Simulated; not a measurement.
# SiHO (doublet): correlated methods under varied settings at a displaced geometry (v2)

Aim: run SiHO (doublet) at one geometry under a spread of methods and options, and see what each costs and gives.

Method: the settings change from run to run; program: unnamed code, Gaussian basis.

30 further runs of the same task are left out: 9 for a known fault of the program, 6 that didn't finish, 15 set aside as unsound or not needed.

### 1 The geometry

The geometry is a PBE0/def2-TZVP stationary point (not a proven minimum) with its atoms shifted at random (size 0.100 Å).

3 atoms, charge 0, spin multiplicity 2.

Atoms are counted from 1 here; the program's logs count them from 0.

Bond lengths: Si1–O2 1.522 Å, Si1–H3 1.514 Å. Angles: O2–Si1–H3 118.6°.

### 2 CASSCF(11,6)/cc-pVDZ

Input file in.yaml:

```yaml
crystal:
  periodic: [false, false, false]
  atoms:
    - {symbol: Si, position_ang: [0.060472, -0.104023, 0.510576]}
    - {symbol: O, position_ang: [-0.104402, 0.113609, -0.986361]}
    - {symbol: H, position_ang: [-0.027782, 1.095162, 1.430036]}
basis:
  gaussian: {orbitals: cc-pVDZ}
magnetization: {spin_polarized: false, initial_magnetization: 1}
correlation: {active_space: {window: {electrons: 11, orbitals: 6}, states: [{multiplicity: 2, weights: [1, 0.5, 1, 1]}], root: 1}}
```

Started as:

```console
$ dft run in.yaml --threads 1 --pin off --events-out ev --progress --plain --max-ram 2393MiB
```

Output:

```text
Functional definition: HF
  name "HF"
  cite "Fock, Z. Phys. 61, 126 (1930) doi:10.1007/BF01340294"
  parent pbe
  exchange = exact_x
  correlation = 0
655 factors; integrals over basis functions are off by at most 1.4e-7 eV
mean field evaluation 1: about -9908.8293 eV, gradient 4.3e1 eV
mean field evaluation 2: about -9908.8339 eV, gradient 4.3e1 eV
mean field evaluation 4: about -9913.2542 eV, gradient 4.9e0 eV
mean field evaluation 8: about -9913.3981 eV, gradient 4.9e-1 eV
mean field evaluation 16: about -9907.8734 eV, gradient 3.1e1 eV
mean field evaluation 32: about -9911.2297 eV, gradient 2.0e-6 eV
mean field evaluation 64: about -9910.5891 eV, gradient 2.2e1 eV
mean field -9913.40271178 eV, -364.3108301123 hartree, gradient 1.6e-6 eV, S^2 0.750000; 6 other end points of the search recorded, 0 dependent functions left out
reference -9913.40271178 eV, -364.3108301123 hartree; 12, 11 occupied and 25, 26 virtual orbitals, 655 factors
state -9912.89469123 eV, -364.2921607012 hartree
state -9910.91663538 eV, -364.2194684897 hartree
state -9910.41083020 eV, -364.2008804922 hartree
state -9908.29751957 eV, -364.1232177589 hartree
Total energy: -9910.91663538 eV, -364.2194684897 hartree
```

Wall time 0.69 s (1 thread of Intel Xeon 6975P-C, shared host).

From the report: 6 determinants; active occupations (of the averaged states) 2.00, 2.00, 1.86, 1.71, 1.71, 1.71.

### 3 HF/6-31G*

Input file in.yaml:

```yaml
crystal:
  periodic: [false, false, false]
  atoms:
    - {symbol: Si, position_ang: [0.060472, -0.104023, 0.510576]}
    - {symbol: O, position_ang: [-0.104402, 0.113609, -0.986361]}
    - {symbol: H, position_ang: [-0.027782, 1.095162, 1.430036]}
basis:
  gaussian: {orbitals: "6-31G*"}
magnetization: {spin_polarized: true, initial_magnetization: 1}
hamiltonian: {xc: hf}
scf: {lower_state_search: off}
output: {orbitals: {seedname: orbitals}}
```

Same command.

Output:

```text
Functional definition: HF
  name "HF"
  cite "Fock, Z. Phys. 61, 126 (1930) doi:10.1007/BF01340294"
  parent pbe
  exchange = exact_x
  correlation = 0
these checks for a lower state are left out or cut short: stability, starts, cluster_reference, orbital_swaps, neighbouring_geometries, increment
324 factors; integrals over basis functions are off by at most 8.2e-4 eV
mean field evaluation 1: about -9908.5504 eV, gradient 3.2e1 eV
mean field evaluation 2: about -9908.5713 eV, gradient 3.2e1 eV
mean field evaluation 4: about -9913.0731 eV, gradient 2.3e0 eV
mean field evaluation 8: about -9913.1516 eV, gradient 2.3e-1 eV
mean field evaluation 16: about -9913.1536 eV, gradient 2.9e-6 eV
mean field -9913.15358137 eV, -364.3016747384 hartree, gradient 2.9e-6 eV, S^2 0.771363; 0 other end points of the search recorded, 0 dependent functions left out
reference -9913.15358137 eV, -364.3016747384 hartree; 12, 11 occupied and 24, 25 virtual orbitals, 324 factors
Total energy: -9913.15358137 eV, -364.3016747384 hartree
Checks for a lower state left out: stability, starts, cluster_reference, orbital_swaps, neighbouring_geometries, increment
```

Wall time 0.12 s (1 thread of Intel Xeon 6975P-C, shared host).

From the report: ⟨S²⟩ of the determinant 0.771 (pure doublet: 0.75).

### 4 FCI/STO-3G

Input file in.yaml:

```yaml
crystal:
  periodic: [false, false, false]
  atoms:
    - {symbol: Si, position_ang: [0.060472, -0.104023, 0.510576]}
    - {symbol: O, position_ang: [-0.104402, 0.113609, -0.986361]}
    - {symbol: H, position_ang: [-0.027782, 1.095162, 1.430036]}
basis:
  gaussian: {orbitals: STO-3G}
magnetization: {spin_polarized: false, initial_magnetization: 1}
correlation: {method: fci, electrons: all}
scf: {lower_state_search: light}
output: {forces: true}
```

Launched as before.

Output, shortened:

```text
Functional definition: HF
  name "HF"
  cite "Fock, Z. Phys. 61, 126 (1930) doi:10.1007/BF01340294"
  parent pbe
[...]
245 factors; integrals over basis functions are off by at most 2.3e-8 eV
[...]
mean field -9793.97839089 eV, -359.9220672682 hartree, gradient 1.3e-6 eV, S^2 0.750000; 6 other end points of the search recorded, 0 dependent functions left out
[...]
reference -9793.97839089 eV, -359.9220672682 hartree; 12, 11 occupied and 3, 4 virtual orbitals, 245 factors
state -9797.45257892 eV, -360.0497413235 hartree
[...]
Total energy: -9797.45257892 eV, -360.0497413235 hartree
Atom 0 at     0.060472    -0.104023     0.510576 Å, force     0.533379    -1.219799     4.023013 eV/Å
Atom 1 at    -0.104402     0.113609    -0.986361 Å, force    -0.461546     1.030228    -3.521413 eV/Å
Atom 2 at    -0.027782     1.095162     1.430036 Å, force    -0.071833     0.189571    -0.501600 eV/Å
Dipole moment:     0.023239    -0.020689     0.226864 e Å
```

Run time: 1.7 s. Hardware: 1 thread of Intel Xeon 6975P-C, shared host.

From the report: 311,136 determinants, symmetry A'.

### 5 CASSCF(1,4)/cc-pVDZ

Edit in.yaml of step 4 so:

```diff
@@ -7,6 +7,5 @@
 basis:
-  gaussian: {orbitals: STO-3G}
+  gaussian: {orbitals: cc-pVDZ}
 magnetization: {spin_polarized: false, initial_magnetization: 1}
-correlation: {method: fci, electrons: all}
-scf: {lower_state_search: light}
+correlation: {active_space: {window: {electrons: 1, orbitals: 4}}}
 output: {forces: true}
```

Same command.

Output, shortened:

```text
Functional definition: HF
  name "HF"
  cite "Fock, Z. Phys. 61, 126 (1930) doi:10.1007/BF01340294"
  parent pbe
[...]
356 factors; integrals over basis functions are off by at most 1.4e-3 eV
[...]
mean field -9913.40259394 eV, -364.3108257815 hartree, gradient 1.1e-6 eV, S^2 0.750000; 6 other end points of the search recorded, 0 dependent functions left out
reference -9913.40259394 eV, -364.3108257815 hartree; 12, 11 occupied and 25, 26 virtual orbitals, 356 factors
state -9913.40259394 eV, -364.3108257815 hartree
[...]
Total energy: -9913.40259394 eV, -364.3108257815 hartree
Atom 0 at     0.060472    -0.104023     0.510576 Å, force    -0.094173     0.539198    -0.195632 eV/Å
Atom 1 at    -0.104402     0.113609    -0.986361 Å, force     0.045397    -0.271278     0.076261 eV/Å
Atom 2 at    -0.027782     1.095162     1.430036 Å, force     0.048776    -0.267920     0.119371 eV/Å
Dipole moment:     0.094410    -0.141338     0.830601 e Å
```

Run time: 0.78 s. Hardware: 1 thread of Intel Xeon 6975P-C, shared host.

From the report: 4 determinants; active occupations 1.00, 0.00, 0.00, 0.00. With so small a space the active step adds no correlation: the energy is the mean field's.

### 6 CCSD/6-31++G**

Input file in.yaml:

```yaml
crystal:
  periodic: [false, false, false]
  atoms:
    - {symbol: Si, position_ang: [0.060472, -0.104023, 0.510576]}
    - {symbol: O, position_ang: [-0.104402, 0.113609, -0.986361]}
    - {symbol: H, position_ang: [-0.027782, 1.095162, 1.430036]}
basis:
  gaussian: {orbitals: "6-31++G**"}
magnetization: {spin_polarized: true, initial_magnetization: 1}
hamiltonian: {xc: {name: PBE0}}
correlation: {method: ccsd, electrons: valence}
accuracy: high
output: {forces: true}
```

Same command.

Output, shortened:

```text
Functional definition: PBE0
  name "PBE0"
  cite "Adamo & Barone, J. Chem. Phys. 110, 6158 (1999) doi:10.1063/1.478522"
  cite "Perdew, Burke & Ernzerhof, Phys. Rev. Lett. 77, 3865 (1996) doi:10.1103/PhysRevLett.77.3865"
  parent pbe
[...]
842 factors; integrals over basis functions are off by at most 3.9e-9 eV
[...]
mean field -9933.36203671 eV, -365.0443217746 hartree, gradient 5.2e-8 eV, S^2 0.756269; 0 other end points of the search recorded, 0 dependent functions left out
6 core orbitals not correlated: weight in the atoms' cores, before any rotation towards them, 1.000 or more for the frozen orbitals, at most 0.000 for the correlated occupied ones
reference -9912.98359591 eV, -364.2954278879 hartree; 6, 5 occupied and 36, 37 virtual orbitals, 842 factors
second order -7.92227381 eV of doubles, -0.26544778 eV of singles
cycle   1  -7.30803561 eV  change    8.6e-1 eV  update   1.5e-1
[...]
cycle  27  -7.84199902 eV  change  -5.8e-10 eV  update  9.2e-10
[...]
Total energy: -9920.82559492 eV, -364.5836160363 hartree
Atom 0 at     0.060472    -0.104023     0.510576 Å, force     0.106465    -0.072053     1.075465 eV/Å
Atom 1 at    -0.104402     0.113609    -0.986361 Å, force    -0.116138     0.095497    -1.146319 eV/Å
Atom 2 at    -0.027782     1.095162     1.430036 Å, force     0.009673    -0.023444     0.070854 eV/Å
Dipole moment:     0.077242    -0.072159     0.748668 e Å
```

Wall time 9 s (1 thread of Intel Xeon 6975P-C, shared host).

From the report: ⟨S²⟩ of the determinant 0.756 (pure doublet: 0.75); correlation -7.8420 eV; T1 0.010; largest double amplitude 0.05. The orbitals are Kohn-Sham ones, so correlation energy and T1 don't compare with those on Hartree-Fock orbitals.

### 7 CISD/cc-pVDZ

Input file in.yaml:

```yaml
crystal:
  periodic: [false, false, false]
  atoms:
    - {symbol: Si, position_ang: [0.060472, -0.104023, 0.510576]}
    - {symbol: O, position_ang: [-0.104402, 0.113609, -0.986361]}
    - {symbol: H, position_ang: [-0.027782, 1.095162, 1.430036]}
basis:
  gaussian: {orbitals: cc-pVDZ}
magnetization: {spin_polarized: false, initial_magnetization: 1}
correlation: {active_space: {ras: {orbitals: [11, 1, 25], electrons: 23, max_holes: 2, max_particles: 2}, fixed_orbitals: true}}
```

Launched as before.

Output:

```text
Functional definition: HF
  name "HF"
  cite "Fock, Z. Phys. 61, 126 (1930) doi:10.1007/BF01340294"
  parent pbe
  exchange = exact_x
  correlation = 0
356 factors; integrals over basis functions are off by at most 1.4e-3 eV
mean field evaluation 1: about -9908.7932 eV, gradient 4.3e1 eV
mean field evaluation 2: about -9908.8231 eV, gradient 4.3e1 eV
mean field evaluation 4: about -9913.2465 eV, gradient 4.9e0 eV
mean field evaluation 8: about -9913.3858 eV, gradient 7.9e-1 eV
mean field evaluation 16: about -9913.4026 eV, gradient 1.1e-6 eV
mean field evaluation 32: about -9913.4026 eV, gradient 5.1e-4 eV
mean field evaluation 64: about -9913.3959 eV, gradient 6.3e-1 eV
mean field evaluation 96: about -9913.3853 eV, gradient 8.2e-1 eV
mean field -9913.40259394 eV, -364.3108257815 hartree, gradient 1.1e-6 eV, S^2 0.750000; 6 other end points of the search recorded, 0 dependent functions left out
reference -9913.40259394 eV, -364.3108257815 hartree; 12, 11 occupied and 25, 26 virtual orbitals, 356 factors
state -9920.83254698 eV, -364.5838715195 hartree
Total energy: -9920.83254698 eV, -364.5838715195 hartree
```

Wall time 12 s (1 thread of Intel Xeon 6975P-C, shared host).

From the report: 102,131 determinants.

### 8 The runs in one table

Where basis and cores are those of an earlier RCCSDT(Q)/cc-pVDZ run (-9921.6121 eV), and the state is the same kind, the miss against it is given.

| level | correlated | functions | energy (eV) | from RCCSDT(Q) (meV) | time |
| --- | --- | --- | --- | --- | --- |
| CASSCF(11,6)/cc-pVDZ (excited root 1 of an average) |  | 37 | -9910.9166 |  | 0.69 s |
| HF/6-31G* |  | 36 | -9913.1536 |  | 0.12 s |
| FCI/STO-3G | all | 15 | -9797.4526 |  | 1.7 s |
| CASSCF(1,4)/cc-pVDZ |  | 37 | -9913.4026 | 8209.5 | 0.78 s |
| CCSD/6-31++G** (on PBE0 orbitals) | valence | 48 | -9920.8256 |  | 9 s |
| CISD/cc-pVDZ | all | 37 | -9920.8325 |  | 12 s |

### 9 What came out

| quantity | value |
| --- | --- |
| runs | 6 |
| quickest | HF/6-31G*, 0.12 s |
| slowest | CISD/cc-pVDZ, 12 s |

**Reading.** Total energies in different bases, with other cores or another treatment of relativity can't be set against each other. CISD/cc-pVDZ took 96 times as long as HF/6-31G*; the jobs differ in more than the method. Hartree-Fock, CASSCF and CASCI lack dynamic correlation by design.
